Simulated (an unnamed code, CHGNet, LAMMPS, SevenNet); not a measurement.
Cubic perovskite SrTiO₃ (cubic form, which distorts at low temperature), elastic constant C12

Reference value: 103 GPa (measured, 273 K, no zero-point or thermal correction; as tabulated in Frostenson et al. (2021), arXiv:2109.07393).

```json
[
 {"level (code)": "ionic model catlow1992 (shell model, LAMMPS)", "value (GPa)": "159", "cell (Å³/atom)": "12.60"},
 {"level (code)": "CHGNet 0.3.0 (CHGNet)", "value (GPa)": "109", "cell (Å³/atom)": "12.27"},
 {"level (code)": "CHGNet-r²SCAN (CHGNet)", "value (GPa)": "___", "cell (Å³/atom)": "11.99"},
 {"level (code)": "SevenNet-0 (SevenNet)", "value (GPa)": "99.2", "cell (Å³/atom)": "12.27"},
 {"level (code)": "LDA (unnamed code)", "value (GPa)": "111", "cell (Å³/atom)": "11.45"},
 {"level (code)": "PBE (unnamed code)", "value (GPa)": "98.6", "cell (Å³/atom)": "12.20"},
 {"level (code)": "PBEsol (unnamed code)", "value (GPa)": "104", "cell (Å³/atom)": "11.78"},
 {"level (code)": "r²SCAN (unnamed code)", "value (GPa)": "108", "cell (Å³/atom)": "11.93"},
 {"level (code)": "HSE06 (unnamed code)", "value (GPa)": "112", "cell (Å³/atom)": "11.81"},
 {"level (code)": "PBE0 (unnamed code)", "value (GPa)": "113", "cell (Å³/atom)": "11.81"}
]
```

### Question
What belongs in the gaps?

### Answer

- CHGNet-r²SCAN (CHGNet), value (GPa): 137

Differences against the reference: ionic model catlow1992 +54 %, CHGNet 0.3.0 +5.8 %, CHGNet-r²SCAN +33 %, SevenNet-0 -3.7 %, LDA +7.8 %, PBE -4.3 %, PBEsol +1.0 %, r²SCAN +4.9 %, HSE06 +8.7 %, PBE0 +9.7 %.

Leaving aside ionic model catlow1992, which can be fitted to such values or carry a doubt: The reference is not for a static lattice or low temperature, so close values are not ranked against it. Off by more than 25 % (a bound picked here): CHGNet-r²SCAN (+33 %).

The measured value isn't corrected to a static lattice, so vibrations enter the comparison.  Ionic model catlow1992, CHGNet 0.3.0, CHGNet-r²SCAN, SevenNet-0, LDA, PBE, PBEsol, r²SCAN, HSE06, PBE0: the relaxation could not lower the start's symmetry, so the cell can be a saddle point above a distorted one. Each level is taken at its own relaxed cell. Cutoffs differ between the levels. The unnamed code's density-functional and Hartree–Fock values are scalar-relativistic unless marked +SOC, with PAW data made under PBE.

Empirical potentials (ionic model catlow1992) are fitted to chosen data, which need not cover the solid at hand: agreement can be built in, and what lay outside the fit can be far off. Machine-learned potentials (CHGNet 0.3.0, CHGNet-r²SCAN, SevenNet-0) are trained on DFT data, which may include these solids.

Differences are worked out from the printed values.

The unnamed code is an electronic-structure program.
